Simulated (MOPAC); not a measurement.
Input file for MOPAC: PM7 on CH7NO (a complex), monomers drawn apart or pushed together.

```
PM7 1SCF PRECISE CHARGE=0 THREADS=1
CH7NO

O      0.03629895 1     0.48707082 1     0.46075964 1
H     -0.30128015 1     0.52749047 1     1.38019827 1
H     -0.52079858 1    -0.15249446 1     0.00807339 1
C      0.29496373 1    -0.54505612 1     5.34474601 1
N     -0.63986269 1     0.44209851 1     4.79321356 1
H      1.27864019 1    -0.38520713 1     4.90384786 1
H     -0.03186974 1    -1.54472875 1     5.05743569 1
H      0.39181743 1    -0.51458380 1     6.43586615 1
H     -0.35996234 1     1.38342940 1     5.04358514 1
H     -1.57431920 1     0.30344651 1     5.15896689 1
```

Program output:

```
*******************************************************************************
 **                                                                           **
 **                              MOPAC v23.2.5                                **
 **                                                                           **
 *******************************************************************************
 ** MOPAC's Digital Object Identifier: https://doi.org/10.5281/zenodo.6511958 **
 **                                                                           **
 ** Please cite the open-source release paper for use of this MOPAC version:  **
 ** J. E. Moussa and J. J. P. Stewart (2026)                                  **
 ** MOPAC: An open-source semiempirical molecular orbital program             **
 ** J. Open Source Softw., 11(119), 8025, https://doi.org/10.21105/joss.08025 **
 *******************************************************************************

                              PM7 CALCULATION RESULTS

 *******************************************************************************
 *  PM7        - The PM7 Hamiltonian to be used
 *
 *
 *
 *                 CHARGE ON SYSTEM = 0
 *
 *
 *
 *  PRECISE    - TIGHTER CRITERIA TO BE USED
 *  1SCF       - DO 1 SCF AND THEN STOP
 *  THREADS=1  - MULTI-THREADING NOT USED
 *  T=         - A TIME OF 172800.0 SECONDS REQUESTED
 *  DUMP=N     - RESTART FILE WRITTEN EVERY 7200.0 SECONDS REQUESTED
 *******************************************************************************
PM7 1SCF PRECISE CHARGE=0 THREADS=1
 CH7NO

   ATOM   CHEMICAL          X               Y               Z
  NUMBER   SYMBOL      (ANGSTROMS)     (ANGSTROMS)     (ANGSTROMS)

     1       O          0.03629895  *   0.48707082  *   0.46075964  *
     2       H         -0.30128015  *   0.52749047  *   1.38019827  *
     3       H         -0.52079858  *  -0.15249446  *   0.00807339  *
     4       C          0.29496373  *  -0.54505612  *   5.34474601  *
     5       N         -0.63986269  *   0.44209851  *   4.79321356  *
     6       H          1.27864019  *  -0.38520713  *   4.90384786  *
     7       H         -0.03186974  *  -1.54472875  *   5.05743569  *
     8       H          0.39181743  *  -0.51458380  *   6.43586615  *
     9       H         -0.35996234  *   1.38342940  *   5.04358514  *
    10       H         -1.57431920  *   0.30344651  *   5.15896689  *



          CARTESIAN COORDINATES

    NO.       ATOM           X           Y           Z

     1         O          0.0363      0.4871      0.4608
     2         H         -0.3013      0.5275      1.3802
     3         H         -0.5208     -0.1525      0.0081
     4         C          0.2950     -0.5451      5.3447
     5         N         -0.6399      0.4421      4.7932
     6         H          1.2786     -0.3852      4.9038
     7         H         -0.0319     -1.5447      5.0574
     8         H          0.3918     -0.5146      6.4359
     9         H         -0.3600      1.3834      5.0436
    10         H         -1.5743      0.3034      5.1590

 General Reference for PM7:
 "Optimization of Parameters for Semiempirical Methods VI: More Modifications to the
 NDDO Approximations and Re-optimization of Parameters", J. J. P. Stewart, J. Mol. Mod., 1:32, 19 (2013)
 https://link.springer.com/article/10.1007/s00894-012-1667-x

           Empirical Formula: C H7 N O  =    10 atoms



      MOLECULAR POINT GROUP   :   C1


      RHF CALCULATION, NO. OF DOUBLY OCCUPIED LEVELS = 11


 -------------------------------------------------------------------------------
 PM7 1SCF PRECISE CHARGE=0 THREADS=1
 CH7NO



     1SCF WAS SPECIFIED, SO BFGS WAS NOT USED
     SCF FIELD WAS ACHIEVED


                              PM7 CALCULATION
                                                       MOPAC v23.2.5 Linux




          FINAL HEAT OF FORMATION =        -63.72935 KCAL/MOL =    -266.64360 KJ/MOL


          COSMO AREA              =        111.68 SQUARE ANGSTROMS
          COSMO VOLUME            =         82.41 CUBIC ANGSTROMS

          IONIZATION POTENTIAL    =          9.755652 EV
          HOMO LUMO ENERGIES (EV) =         -9.756  3.452
          NO. OF FILLED LEVELS    =         11
          MOLECULAR WEIGHT        =         49.0724         POINT GROUP:  C1

          MOLECULAR DIMENSIONS (Angstroms)

            Atom       Atom       Distance
            H     8    H     3     6.50235
            H    10    H     6     2.94005
            H     9    H     7     2.76666


          SCF CALCULATIONS        =          1





   ATOM   CHEMICAL          X               Y               Z
  NUMBER   SYMBOL      (ANGSTROMS)     (ANGSTROMS)     (ANGSTROMS)

     1       O          0.03629895  *   0.48707082  *   0.46075964  *
     2       H         -0.30128015  *   0.52749047  *   1.38019827  *
     3       H         -0.52079858  *  -0.15249446  *   0.00807339  *
     4       C          0.29496373  *  -0.54505612  *   5.34474601  *
     5       N         -0.63986269  *   0.44209851  *   4.79321356  *
     6       H          1.27864019  *  -0.38520713  *   4.90384786  *
     7       H         -0.03186974  *  -1.54472875  *   5.05743569  *
     8       H          0.39181743  *  -0.51458380  *   6.43586615  *
     9       H         -0.35996234  *   1.38342940  *   5.04358514  *
    10       H         -1.57431920  *   0.30344651  *   5.15896689  *

                             CARTESIAN COORDINATES

   1    O        0.036298950     0.487070820     0.460759640
   2    H       -0.301280150     0.527490470     1.380198270
   3    H       -0.520798580    -0.152494460     0.008073390
   4    C        0.294963730    -0.545056120     5.344746010
   5    N       -0.639862690     0.442098510     4.793213560
   6    H        1.278640190    -0.385207130     4.903847860
   7    H       -0.031869740    -1.544728750     5.057435690
   8    H        0.391817430    -0.514583800     6.435866150
   9    H       -0.359962340     1.383429400     5.043585140
  10    H       -1.574319200     0.303446510     5.158966890


           Empirical Formula: C H7 N O  =    10 atoms



      MOLECULAR POINT GROUP   :   C1


                  EIGENVALUES
 -35.52077 -28.91119 -23.93411 -17.31785 -17.19110 -15.72761 -14.37469 -13.83861
 -12.90044 -11.71038  -9.75565   3.45216   4.32324   5.24148   5.36643   5.92525
   6.48807   6.63198   6.80369


              NET ATOMIC CHARGES AND DIPOLE CONTRIBUTIONS

  ATOM NO.   TYPE          CHARGE      No. of ELECS.   s-Pop       p-Pop
    1          O          -0.660725        6.6607     1.82300     4.83773
    2          H           0.339526        0.6605     0.66047
    3          H           0.321156        0.6788     0.67884
    4          C          -0.274028        4.2740     1.05341     3.22062
    5          N          -0.616927        5.6169     1.64595     3.97097
    6          H           0.150219        0.8498     0.84978
    7          H           0.146008        0.8540     0.85399
    8          H           0.114313        0.8857     0.88569
    9          H           0.241315        0.7587     0.75868
   10          H           0.239143        0.7609     0.76086
 DIPOLE           X         Y         Z       TOTAL
 POINT-CHG.    -1.012    -1.205     1.953     2.509
 HYBRID        -0.447     0.153     1.059     1.160
 SUM           -1.459    -1.052     3.013     3.509


          ATOMIC ORBITAL ELECTRON POPULATIONS

     Atom    s        px        py        pz
    1  O   1.82300   1.68268   1.73229   1.42275
    2  H   0.66047
    3  H   0.67884
    4  C   1.05341   1.06700   1.05075   1.10287
    5  N   1.64595   1.15412   1.15769   1.65917
    6  H   0.84978
    7  H   0.85399
    8  H   0.88569
    9  H   0.75868
   10  H   0.76086

 **********************
 *                    *
 * JOB ENDED NORMALLY *
 *                    *
 **********************




 == MOPAC DONE ==
```

The run finished.

Cost: about 0.03 core-seconds (a rough figure).
